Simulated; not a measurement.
InAs:
```cif
data_As4In4
_chemical_formula_sum 'As4 In4'
_space_group_name_H-M_alt 'F-43m'
_space_group_IT_number 216
_space_group_name_Hall 'F -4 2 3'
_cell_length_a 6.08698
_cell_length_b 6.08698
_cell_length_c 6.08698
_cell_angle_alpha 90.000
_cell_angle_beta 90.000
_cell_angle_gamma 90.000
loop_
_atom_site_label
_atom_site_type_symbol
_atom_site_symmetry_multiplicity
_atom_site_Wyckoff_symbol
_atom_site_fract_x
_atom_site_fract_y
_atom_site_fract_z
_atom_site_occupancy
As1 As 4 c 0.25000 0.25000 0.25000 1
In1 In 4 a 0.00000 0.00000 0.00000 1
```
(The calculation used a cell of 2 atoms; values per cell refer to that cell.)

Relaxed with PBEsol. PBEsol in a plane-wave PAW code gives no gap.

Question: What gap does HSE06 give on the same cell (PAW)?

Answer: 0.42 eV. The hybrid was solved on a coarser mesh and at special points; its gap is the smallest among all of these. On such a mesh it can open a false gap in a semimetal.

| k | v1 PBEsol | c1 PBEsol | v1 HSE06 | c1 HSE06 |
|---|---|---|---|---|
| Γ | 0.00 | 0.00 | 0.00 | 0.42 |
| X | -2.27 | 1.48 | (withheld) | (withheld) |
| L | -0.97 | 0.84 | (withheld) | (withheld) |
| W | -2.82 | 4.10 | (withheld) | (withheld) |
| K | -1.91 | 2.03 | (withheld) | (withheld) |

Question: Top valence (v1) and lowest conduction level (c1) in eV from each method's valence maximum (which need not be a listed point): supply the withheld HSE06 values.

Answer: 
- W, v1 HSE06: -3.01
- W, c1 HSE06: 4.97
- K, v1 HSE06: -2.06
- K, c1 HSE06: 2.75
- L, v1 HSE06: -1.04
- L, c1 HSE06: 1.60
- X, v1 HSE06: -2.46
- X, c1 HSE06: 2.14

Cost on shared cores: the PBEsol run (SCF on a 12×12×12 mesh, then bands and DOS) roughly 40 core-seconds, the HSE06 run (SCF on 6×6×6, then a few points) around 3 core-minutes (rough); the tasks are unlike.

Symmetry was held in the PBEsol relaxation. The measured gap is 0.44 eV (E0, Γ; static lattice; as given in arXiv:2302.06325), which this level misses. Scalar-relativistic: spin–orbit coupling is off unless named, which matters more the heavier the elements.

Potentials: the later of the program's two PAW sets.
